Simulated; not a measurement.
**TiSi₂, first-principles data**

TiSi2:
```
TiSi2
1.0
    0.00000     4.11282     4.26495
    2.38725     0.00000     4.26495
    2.38725     4.11282     0.00000
Si Ti
4 2
Direct
  0.66208   0.33792   0.66208
  0.33792   0.66208   0.33792
  0.58792   0.91208   0.58792
  0.91208   0.58792   0.91208
  0.00000   0.00000   0.00000
  0.25000   0.25000   0.25000
```

Space group Fddd (No. 70); conventional cell a = 4.775 Å, b = 8.226 Å, c = 8.530 Å, α = 90.00°, β = 90.00°, γ = 90.00°.

Method: the unnamed program at the r²SCAN level (PAW). Geometry: relaxed at this level of theory. Other levels are named where they apply.

Cell and energy:

```
Property                                                      Result
-----------------------------------------------------  -------------
Volume per atom                                             13.96 Å³
Density                                                   4.13 g/cm³
Formation energy from the elements (no fitted shifts)  -0.52 eV/atom
```

Electronic structure:

```
Item                                                                         Value
------------------------------------  --------------------------------------------
Electronic character                                             metallic (no gap)
Density of states at the Fermi level  0.36 states/eV per atom (mean over ±0.08 eV)
```

Charges:

```
Property                      Value
-------------  --------------------
Bader charges  Si -0.63, Ti +1.25 e
```

Measured values beside these (the calculation is for a static lattice, so differences also hold thermal and zero-point effects unless the basis says static lattice):

| quantity | measured | r²SCAN | basis and source |
|---|---|---|---|
| ΔH_f (eV/atom) | -0.59 | -0.52 | room temperature; 298 K; as given in Amanda Wang, Ryan Kingsbury, Matthew McDermott et al., Scientific Reports (2021), doi:10.1038/s41598-021-94550-5 |

Symmetry was held in the r²SCAN relaxation. No spin polarisation was allowed. The references are the lowest solids computed at this level, not always the standard phases.

Potentials: the later of the program's two PAW sets.
